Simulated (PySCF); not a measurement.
# CH3CH2CH2CHF2: NMR shifts

Aim: predict the NMR shifts of CH3CH2CH2CHF2 (`CCCC(F)F`).

Programs: PySCF 2.14.0, with density-fitted response routines of our own. Each step states its level of theory. These are calculated values for one molecule in the gas phase, unless marked as measured. Atoms are numbered from 0 throughout.

**Measured values to compare with.**

From G. Saielli, R. Bini, A. Bagno, Computational 19F NMR. 2. Organic compounds, RSC Adv. 2014, ESI (exp. from Berger-Braun-Kalinowski 1994 and Everett 1995): 19F shift of F4, F5 against CFCl3 (phase not stated) -116.8 ppm.

The runs below are set against these values where they give the same quantity.

## Step 1: The starting structure

14 atoms, charge 0, multiplicity 1; geometry from: GFN2-xTB.

Bonds of the start (Å): C0–C1 1.52, C1–C2 1.53, C2–C3 1.52, C3–F4 1.36, C3–F5 1.36, C0–H6 1.09, C0–H7 1.09, C0–H8 1.09, C1–H9 1.09, C1–H10 1.09, C2–H11 1.09, C2–H12 1.09, C3–H13 1.10.

## Step 2: NMR shieldings: PBE0/pcSseg-1

The job: settings as JSON, then the geometry in Å.

```
{"job": {"kind": "nmr", "xc": "PBE0", "basis": "pcSseg-1"}, "charge": 0, "multiplicity": 1}
C      1.858436     0.398588    -0.344167
C      0.448958     0.645240     0.177410
C     -0.390574    -0.629612     0.126896
C     -1.796700    -0.391940     0.646856
F     -2.464586     0.491378    -0.136945
F     -2.522850    -1.538691     0.618380
H      2.441127     1.315028    -0.309313
H      2.363230    -0.352693     0.258619
H      1.829015     0.050226    -1.373522
H     -0.036009     1.415185    -0.425236
H      0.497941     1.006054     1.207184
H      0.063743    -1.413782     0.734895
H     -0.465233    -0.989484    -0.901181
H     -1.827176    -0.005968     1.678045
```

Level: GIAO PBE0/pcSseg-1 NMR shielding, non-relativistic, gas phase.

The program printed:

```text
coarse grid: 11480 points
cycle   1  E = -356.3819704577  dE =  5.569e-01  |g| = 6.992e-01  |ddm| = 3.035e+00
cycle   2  E = -356.3183009734  dE =  6.367e-02  |g| = 9.679e-01  |ddm| = 9.274e-01
cycle   3  E = -356.4689056282  dE = -1.506e-01  |g| = 5.864e-02  |ddm| = 5.380e-01
cycle   4  E = -356.4694490229  dE = -5.434e-04  |g| = 2.947e-02  |ddm| = 5.773e-02
cycle   5  E = -356.4696425190  dE = -1.935e-04  |g| = 4.271e-03  |ddm| = 2.509e-02
cycle   6  E = -356.4696463530  dE = -3.834e-06  |g| = 1.181e-03  |ddm| = 4.185e-03
final grid: 111016 points
cycle   7  E = -356.5199659226  dE = -4.029e-05  |g| = 7.991e-03  |ddm| = 2.179e-02
cycle   8  E = -356.5199585904  dE =  7.332e-06  |g| = 1.023e-02  |ddm| = 1.317e-02
cycle   9  E = -356.5199808224  dE = -2.223e-05  |g| = 8.522e-04  |ddm| = 7.092e-03
cycle  10  E = -356.5199809320  dE = -1.096e-07  |g| = 2.282e-04  |ddm| = 6.987e-04
cycle  11  E = -356.5199809399  dE = -7.955e-09  |g| = 5.541e-05  |ddm| = 1.478e-04
cycle  12  E = -356.5199809406  dE = -6.542e-10  |g| = 1.365e-05  |ddm| = 4.872e-05
converged SCF energy = -356.5199809406

GIAO shielding tensors (ppm)
atom      isotropic    diamagn.    paramagn.     s11        s22        s33       span
  0 C      170.553     246.191     -75.638    160.584    163.573    187.501     26.917
  1 C      165.643     248.899     -83.257    158.140    167.547    171.242     13.103
  2 C      144.945     250.736    -105.791    123.530    142.657    168.648     45.118
  3 C       62.733     239.930    -177.198     42.257     68.536     77.406     35.149
  4 F      312.323     473.432    -161.109    220.160    335.888    380.922    160.762
  5 F      303.568     469.969    -166.401    199.725    336.336    374.643    174.918
  6 H       30.363      28.479       1.884     25.743     27.603     37.742     11.999
  7 H       30.801      29.622       1.178     26.638     28.866     36.898     10.260
  8 H       30.728      29.805       0.923     26.463     28.971     36.750     10.286
  9 H       30.155      31.698      -1.542     24.803     30.484     35.179     10.376
 10 H       30.483      31.693      -1.210     25.691     29.851     35.907     10.216
 11 H       30.119      31.564      -1.445     25.990     30.178     34.188      8.198
 12 H       29.898      31.524      -1.625     26.436     29.979     33.280      6.843
 13 H       25.664      28.179      -2.515     23.498     24.910     28.584      5.086
```

It took 13 s on 1 thread, shared host.

Shifts follow as δ = σ(reference) − σ, with reference shieldings (ppm) from runs at the same level and on the same kind of geometry: 1H TMS 31.72, 13C TMS 186.9, 19F CFCl3 170.9. The references are single molecules in the gas phase, so shifts against H2O, NH3, PH3, H3PO4 or CFCl3 are not on the usual liquid scales and can be off by tens of ppm. Atoms listed in one row are averaged.

```
     atoms                          environment  σ (ppm)  δ (ppm)  δ scaled to CDCl3  measured
        C3                 sp3 CH bonded to 2 F     62.7    124.2              119.3         –
        C2                              sp3 CH2    144.9     42.0               39.1         –
        C1                              sp3 CH2    165.6     21.3               18.9         –
        C0                        methyl carbon    170.6     16.4               14.1         –
       H13  hydrogen on an sp3 CH bonded to 2 F    25.66     6.05               5.81         –
  H11, H12               hydrogen on an sp3 CH2    30.01     1.71               1.72         –
   H9, H10               hydrogen on an sp3 CH2    30.32     1.40               1.42         –
H6, H7, H8          hydrogen on a methyl carbon    30.63     1.09               1.13         –
    F4, F5              fluorine of a CF2 group    307.9   -137.0                  –    -116.8
```

The scaled column applies a straight-line fit of computed shieldings to shifts measured in CDCl3, and one for carbons that bear F (root-mean-square error 0.16 ppm for H, 1.9 ppm for C).

Measured data from: G. Saielli, R. Bini, A. Bagno, Computational 19F NMR. 2. Organic compounds, RSC Adv. 2014, ESI (exp. from Berger-Braun-Kalinowski 1994 and Everett 1995), against CFCl3.

Charges from the same density, by scheme (e):

```
 atoms  Mulliken    IAO  Hirshfeld  ESP fit
    C0     -0.26  -0.42      -0.11    -0.37
    C1     -0.31  -0.25      -0.07     0.31
    C2     -0.29  -0.29      -0.09    -0.27
    C3      0.53   0.45       0.15     0.38
F4, F5     -0.31  -0.31      -0.11    -0.24
```

Mayer bond orders: C0–C1 1.06, C1–C2 1.02, C2–C3 1.03, C3–F4 0.95, C3–F5 0.95.

## Step 3: Outcome

| quantity | value |
| --- | --- |
| 13C shifts against TMS (PBE0/pcSseg-1) | 124.2, 42.0, 21.3, 16.4 ppm |
| 1H shifts against TMS (PBE0/pcSseg-1, means over atoms taken as alike) | 6.05, 1.71, 1.40, 1.09 ppm |
| 19F shifts against CFCl3 (PBE0/pcSseg-1, means over atoms taken as alike) | -137.0 ppm |
| measured, and computed on the same scale | F4 δ -116.8, -137.0 ppm |

The most deshielded hydrogen is H13 (hydrogen on an sp3 CH bonded to 2 F), at 6.05 ppm: its carbon carries F, which withdraws density. At PBE0/pcSseg-1: Shielding is most anisotropic at F4, F5 (span 168 ppm, paramagnetic term -164 ppm). The one measured 19F shift is missed by -20.2 ppm (computed less measured, unscaled). Vibration, temperature and solvent are missing from the calculation, and it holds one conformer, so part of the miss against the measured shifts is not the functional's.
